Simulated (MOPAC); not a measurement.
A run for MOPAC: PM6 on SH, 2S+1 = 2, a spin state set in the input, which need not be the lowest, a point of a bond scan (R = 1.351 Å).

```
PM6 1SCF PRECISE CHARGE=0 UHF MS=0.5 THREADS=1
HS

H      0.00000000 1     0.00000000 1     0.00000000 1
S      0.00000000 1     0.00000000 1     1.35054500 1
```

It printed:

```
*******************************************************************************
 **                                                                           **
 **                              MOPAC v23.2.5                                **
 **                                                                           **
 *******************************************************************************
 ** MOPAC's Digital Object Identifier: https://doi.org/10.5281/zenodo.6511958 **
 **                                                                           **
 ** Please cite the open-source release paper for use of this MOPAC version:  **
 ** J. E. Moussa and J. J. P. Stewart (2026)                                  **
 ** MOPAC: An open-source semiempirical molecular orbital program             **
 ** J. Open Source Softw., 11(119), 8025, https://doi.org/10.21105/joss.08025 **
 *******************************************************************************

                              PM6 CALCULATION RESULTS

 *******************************************************************************
 *  PM6        - The PM6 Hamiltonian to be used
 *  UHF        - UNRESTRICTED HARTREE-FOCK CALCULATION
 *
 *
 *
 *                 CHARGE ON SYSTEM = 0
 *
 *
 *
 *  MS=        - IN MECI, MAGNETIC COMPONENT OF SPIN =  0.5
 *  PRECISE    - TIGHTER CRITERIA TO BE USED
 *  1SCF       - DO 1 SCF AND THEN STOP
 *  THREADS=1  - MULTI-THREADING NOT USED
 *  T=         - A TIME OF 172800.0 SECONDS REQUESTED
 *  DUMP=N     - RESTART FILE WRITTEN EVERY 7200.0 SECONDS REQUESTED
 *******************************************************************************
PM6 1SCF PRECISE CHARGE=0 UHF MS=0.5 THREADS=1
 HS

   ATOM   CHEMICAL          X               Y               Z
  NUMBER   SYMBOL      (ANGSTROMS)     (ANGSTROMS)     (ANGSTROMS)

     1       H          0.00000000  *   0.00000000  *   0.00000000  *
     2       S          0.00000000  *   0.00000000  *   1.35054500  *



          CARTESIAN COORDINATES

    NO.       ATOM           X           Y           Z

     1         H          0.0000      0.0000      0.0000
     2         S          0.0000      0.0000      1.3505

 General Reference for PM6:
 "Optimization of Parameters for Semiempirical Methods V: Modification of NDDO Approximations
 and Application to 70 Elements", J. J. P. Stewart, J. Mol. Mod., 13, 1173-1213 (2007)
 URL: https://link.springer.com/article/10.1007/s00894-007-0233-4

           Empirical Formula: H S  =     2 atoms



      MOLECULAR POINT GROUP   :   C*v


          UHF CALCULATION, NO. OF ALPHA ELECTRONS =    4
                           NO. OF BETA  ELECTRONS =    3

 -------------------------------------------------------------------------------
 PM6 1SCF PRECISE CHARGE=0 UHF MS=0.5 THREADS=1
 HS



     1SCF WAS SPECIFIED, SO BFGS WAS NOT USED
     SCF FIELD WAS ACHIEVED


                              PM6 CALCULATION
                                                       MOPAC v23.2.5 Linux




          FINAL HEAT OF FORMATION =         32.06477 KCAL/MOL =     134.15902 KJ/MOL


          COSMO AREA              =         60.02 SQUARE ANGSTROMS
          COSMO VOLUME            =         43.57 CUBIC ANGSTROMS

          IONIZATION POTENTIAL    =          9.388469 EV
          ALPHA SOMO LUMO (EV)    =         -9.872 -0.025
          BETA  SOMO LUMO (EV)    =         -9.388 -2.510
          NO. OF ALPHA ELECTRONS  =          4
          NO. OF BETA  ELECTRONS  =          3
          MOLECULAR WEIGHT        =         33.0679         POINT GROUP:  C*v

          MOLECULAR DIMENSIONS (Angstroms)

            Atom       Atom       Distance
            S     2    H     1     1.35054
            S     2    H     1     0.00000
            H     1    S     2     0.00000


          SCF CALCULATIONS        =          1





   ATOM   CHEMICAL          X               Y               Z
  NUMBER   SYMBOL      (ANGSTROMS)     (ANGSTROMS)     (ANGSTROMS)

     1       H          0.00000000  *   0.00000000  *   0.00000000  *
     2       S          0.00000000  *   0.00000000  *   1.35054500  *

                             CARTESIAN COORDINATES

   1    H        0.000000000     0.000000000     0.000000000
   2    S        0.000000000     0.000000000     1.350545000


           Empirical Formula: H S  =     2 atoms



      MOLECULAR POINT GROUP   :   C*v


          ALPHA EIGENVALUES
 -29.98033 -13.42063 -10.73264  -9.87198  -0.02481   1.15199   1.25238   1.26171
   1.35718   2.99761


           BETA EIGENVALUES
 -25.52380 -12.70450  -9.38847  -2.51027  -0.11922   1.27194   1.34376   1.34514
   1.34692   3.12723


              NET ATOMIC CHARGES AND DIPOLE CONTRIBUTIONS

  ATOM NO.   TYPE          CHARGE      No. of ELECS.   s-Pop       p-Pop       d-Pop
    1          H           0.196695        0.8033     0.80330
    2          S          -0.196695        6.1967     1.95760     4.13164     0.10746
 DIPOLE           X         Y         Z       TOTAL
 POINT-CHG.     0.000     0.000    -1.276     1.276
 HYBRID         0.000     0.000     0.473     0.473
 SUM            0.000     0.000    -0.803     0.803


          ATOMIC ORBITAL ELECTRON POPULATIONS

     Atom    s        px        py        pz      x^2-y^2     xz        z^2       yz        xy
    1  H   0.80330
    2  S   1.95760   1.99662   0.99921   1.13581   0.00004   0.00338   0.10325   0.00079   0.00000


                    (SZ)    =    0.500000
                    (S**2)  =    0.752544


          ATOMIC ORBITAL SPIN POPULATIONS

    Atom   Total    s     px     py     pz   x^2-y^2  xz     z^2    yz     xy
         Atomic
    1  H -0.0225 -0.023
    2  S  1.0225  0.009  0.001  0.999  0.028  0.000 -0.001 -0.014  0.001  0.000

 **********************
 *                    *
 * JOB ENDED NORMALLY *
 *                    *
 **********************




 == MOPAC DONE ==
```

The run finished.

Cost: around 0.020 core-seconds (rough).
